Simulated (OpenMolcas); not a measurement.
# HF/aug-cc-pVTZ run of H2S (SMILES S)

Aim: the vertical singlet–triplet gap of H2S at HF/aug-cc-pVTZ, from 2 runs. 

The calculation is run with OpenMolcas 26.06.

1 further run of the same task is left out (set aside as unsound or not needed).

**Experimental background.**

NIST CCCBDB quotes, for the gas: dipole moment 0.97 D.

The results are compared with them further down.

## 1. Starting point

H2S: 3 atoms, total charge 0, spin state singlet. As SMILES, `S`. The coordinates come from a PBE0-D4/def2-TZVP relaxation.

Bond lengths: S1–H2 1.341 Å, S1–H3 1.341 Å. Angles: H2–S1–H3 92.3°.

## 2. Energy and forces at HF/aug-cc-pVTZ

File job.inp:

```
* H2S Hartree-Fock

&gateway
 baslib
 $CurrDir
 coord
 3
 angstrom
 S        0.495500      -0.280600       0.243900
 H        0.097900       0.997700       0.162400
 H       -0.593400      -0.717100      -0.406300
 basis
 aug-cc-pVTZ
 group
 NoSym

&seward

&scf
 prorbitals
 1 1

&alaska
```

The basis set aug-cc-pVTZ is read from a file made from the Basis Set Exchange's data (not shown).

Run with:

```sh
$ export MOLCAS_MEM=1860
$ pymolcas job.inp > job.log
```

Log:

```text
--- Start Module: gateway ---
[...]
--- Stop Module: gateway /rc=_RC_ALL_IS_WELL_ ---
[...]
      Basis functions           96
[...]
--- Start Module: scf ---
[...]
       Convergence after   9 Iterations
[...]
::    Total SCF energy                               -398.7137891326
[...]
      Total spin, S                                     0.0000000000
[...]
      Total electronic charge=   18.000000
      Total            charge=   -0.000000
[...]
      Dipole Moment (debye):
      Origin of the operator (angstrom)=    0.4514   -0.2556    0.2222
                   X= -8.7280E-01               Y=  4.9431E-01               Z= -4.2961E-01           Total=  1.0912E+00
      Quadrupole Moment (debye*angstrom):
[...]
--- Stop Module: scf /rc=_RC_ALL_IS_WELL_ ---
[...]
--- Start Module: alaska ---
[...]
 *              Molecular gradients               *
 **************************************************
  Irreducible representation: a
 ------------------------------------------------------------------------------------------
                              X                       Y                       Z
 ------------------------------------------------------------------------------------------
  S1                9.66187267472129E-03   -5.43767478120438E-03    4.75953105425297E-03
  H2               -3.85290681697836E-03    5.10852759498892E-03   -1.57912924765613E-03
  H3               -5.80896585772894E-03    3.29147186211465E-04   -3.18040180659107E-03
 ------------------------------------------------------------------------------------------
--- Stop Module: alaska /rc=_RC_ALL_IS_WELL_ ---
[...]
```

Run time: 8.4 s. Hardware: 1 thread of Intel Xeon Platinum 8488C (Sapphire Rapids), shared host; peak memory 0.53 GiB.

## 3. The triplet

File job.input:

```
&GATEWAY
  BasLib=$CurrDir
  Coord
  3
  angstrom
  S        0.495500      -0.280600       0.243900
  H        0.097900       0.997700       0.162400
  H       -0.593400      -0.717100      -0.406300
  Basis=aug-cc-pVTZ
  Group=NoSym

&SEWARD

&SCF
  UHF
  Spin=3
  PrOrbitals=1 1

&ALASKA
```

The basis set aug-cc-pVTZ is read from a file made from the Basis Set Exchange's data (not shown).

Run with:

```sh
$ export MOLCAS_MEM=1860
$ pymolcas job.input > job.log
```

Log:

```text
--- Start Module: gateway ---
[...]
--- Stop Module: gateway /rc=_RC_ALL_IS_WELL_ ---
[...]
      Basis functions           96
[...]
--- Start Module: scf ---
[...]
       Convergence after  17 Iterations
[...]
::    Total SCF energy                               -398.5208284213
[...]
      Total spin, S                                     1.0076153832
[...]
      Total electronic charge=   18.000000
      Total            charge=   -0.000000
[...]
      Dipole Moment (debye):
      Origin of the operator (angstrom)=    0.4514   -0.2556    0.2222
                   X= -4.0213E-01               Y=  2.3246E-01               Z= -1.9743E-01           Total=  5.0470E-01
      Quadrupole Moment (debye*angstrom):
[...]
--- Stop Module: scf /rc=_RC_ALL_IS_WELL_ ---
[...]
--- Start Module: alaska ---
[...]
 *              Molecular gradients               *
 **************************************************
  Irreducible representation: a
 ------------------------------------------------------------------------------------------
                              X                       Y                       Z
 ------------------------------------------------------------------------------------------
  S1               -8.15354739566745E-02    4.58773048302665E-02   -4.01663085699369E-02
  H2                3.35147932463950E-02   -4.06158581795668E-02    1.41505554399364E-02
  H3                4.80206807102745E-02   -5.26144665069750E-03    2.60157531299998E-02
 ------------------------------------------------------------------------------------------
--- Stop Module: alaska /rc=_RC_ALL_IS_WELL_ ---
[...]
```

Run time: 12 s. Hardware: 1 thread of Intel Xeon Platinum 8488C (Sapphire Rapids), shared host; peak memory 0.53 GiB.

## 4. Results

Level: HF/aug-cc-pVTZ.

| quantity | value |
| --- | --- |
| singlet: total energy | -398.71379 Eh |
| singlet: dipole moment | 1.09 D |
| singlet: HOMO energy | -10.49 eV |
| singlet: LUMO energy | 0.78 eV |
| singlet: HOMO–LUMO gap | 11.27 eV |
| singlet: largest force on an atom | 0.620 eV/Å |
| triplet: total energy | -398.52083 Eh |
| triplet: dipole moment | 0.50 D |
| triplet: HOMO energy (highest over α and β) | -4.50 eV |
| triplet: LUMO energy (lowest over α and β) | -0.73 eV |
| triplet: ⟨S²⟩ | 2.023 |
| triplet: largest force on an atom | 5.235 eV/Å |
| vertical energy of the triplet above the singlet | 5.251 eV |

What this shows: At this shape the triplet lies 5.25 eV (121 kcal/mol) above the singlet. The largest force (singlet) is 0.62 eV/Å: the shape isn't a stationary point for this species at this level. At HF/aug-cc-pVTZ: Experiment gives 0.97 D for the dipole moment (NIST CCCBDB), so the computed value is 0.12 D (12 %) too high.
